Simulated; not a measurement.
**P₂+ (quartet): trial inputs and their diagnosis**

2 inputs are run for P₂+ (quartet) as typed; the log has to tell whether the result can be used and what must change.

Computed with an electronic-structure code, Gaussian basis. Level: the settings change from run to run.

19 further runs of the same task are left out: 7 that didn't finish, 12 set aside as unsound or not needed.

## Step 1: The system

The geometry is a PBE0/def2-TZVP stationary point (not a proven minimum) of the parent state, kept for this charge and spin.

2 atoms, charge 1, spin multiplicity 4.

Atoms are counted from 1 here; the program's logs count them from 0.

Bond lengths: P1–P2 2.056 Å.

## Step 2: Try 1

File in.yaml:

```yaml
crystal:
  periodic: [false, false, false]
  atoms:
    - {symbol: P, position_ang: [0.000000, 0.000000, 0.000000]}
    - {symbol: P, position_ang: [0.000000, 0.000000, 2.055800]}
basis:
  gaussian: {orbitals: STO-3G}
total_charge: 1
magnetization: {spin_polarized: false, initial_magnetization: 4}
correlation: {method: sc_nevpt2, electrons: valence, active_space: {window: {electrons: 3, orbitals: 4}, states: [{multiplicity: 4, weights: [0.5, 0.5, 1]}], root: 1}}
accuracy: high
output: {forces: true}
```

On the command line:

```console
$ dft run in.yaml --threads 1 --pin off --events-out ev --progress --plain --max-ram 2393MiB
```

The log of the run:

```text
Error: a molecule whose nuclei and cores have a total charge of 30 cannot have a net charge of 1 together with 4 unpaired electrons
```

It took 0.03 s on 1 thread of Intel Xeon at 2.50GHz, shared host.

**Diagnosis.** The run was refused. The number of unpaired electrons doesn't fit the electron count. Fix: make charge and initial_magnetization agree.

## Step 3: Try 2

File in.yaml:

```yaml
crystal:
  periodic: [false, false, false]
  atoms:
    - {symbol: P, position_ang: [0.000000, 0.000000, 0.000000]}
    - {symbol: P, position_ang: [0.000000, 0.000000, 2.055800]}
basis:
  gaussian: {orbitals: cc-pVDZ}
total_charge: 1
magnetization: {spin_polarized: true, initial_magnetization: 9}
hamiltonian: {pseudopotentials: {relativity: none}}
correlation: {method: ccsdt_q, electrons: outside_noble_gas}
output: {forces: true}
```

The command is unchanged.

The log of the run (excerpt; [...] marks lines left out):

```text
Functional definition: HF
  name "HF"
  cite "Fock, Z. Phys. 61, 126 (1930) doi:10.1007/BF01340294"
  parent pbe
[...]
651 factors; integrals over basis functions are off by at most 1.1e-7 eV
[...]
mean field -18507.22502061 eV, -680.1279748596 hartree, gradient 3.1e-6 eV, S^2 24.750004; 1 other end points of the search recorded, 0 dependent functions left out
determinant -18507.22502061 eV, -680.1279748596 hartree, with singles and doubles -18508.64028267 eV, -680.1799847810 hartree
determinant -18505.16524172 eV, -680.0522793817 hartree, with singles and doubles -18506.60711927 eV, -680.1052674043 hartree
10 core orbitals not correlated: weight in the atoms' cores, before any rotation towards them, 1.000 or more for the frozen orbitals, at most 0.000 for the correlated occupied ones
reference -18507.22502061 eV, -680.1279748596 hartree; 9, 0 occupied and 17, 26 virtual orbitals, 651 factors
second order -1.06783962 eV of doubles, -0.00000000 eV of singles
cycle   1  -1.32180250 eV  change   -2.5e-1 eV  update   3.9e-2
[...]
cycle  10  -1.42770845 eV  change   -3.6e-7 eV  update   2.3e-7
perturbative correction -0.00038620 eV, -0.0000141925 hartree
[...]
Total energy: -18508.65311525 eV, -680.1804563699 hartree
Atom 0 at     0.000000     0.000000     0.000000 Å, force    -0.000000     0.000000   -14.070721 eV/Å
Atom 1 at     0.000000     0.000000     2.055800 Å, force     0.000000    -0.000000    14.070721 eV/Å
Dipole moment:    -0.000000     0.000000    -0.000000 e Å
```

Run time: 38 s. Hardware: 1 thread of Intel Xeon at 2.50GHz, shared host.

Diagnosis: The run converged, which proves nothing about the input. Far too many unpaired electrons are asked for. Its energy belongs to the state of multiplicity 10, not to the quartet that was meant. Fix: set initial_magnetization to that of the wanted state.

## Step 4: Summary

```
try                    level      ended                                                            cause    time
  1       NEVPT2(3,4)/STO-3G    refused  the number of unpaired electrons doesn't fit the electron count  0.03 s
  2  CCSDT(Q) on UHF/cc-pVDZ  converged                    far too many unpaired electrons are asked for    38 s
```

1 refused, 1 converged. The input that converges on a wrong geometry or spin is the dangerous one: no error points at it, so geometry and ⟨S²⟩ have to be checked.
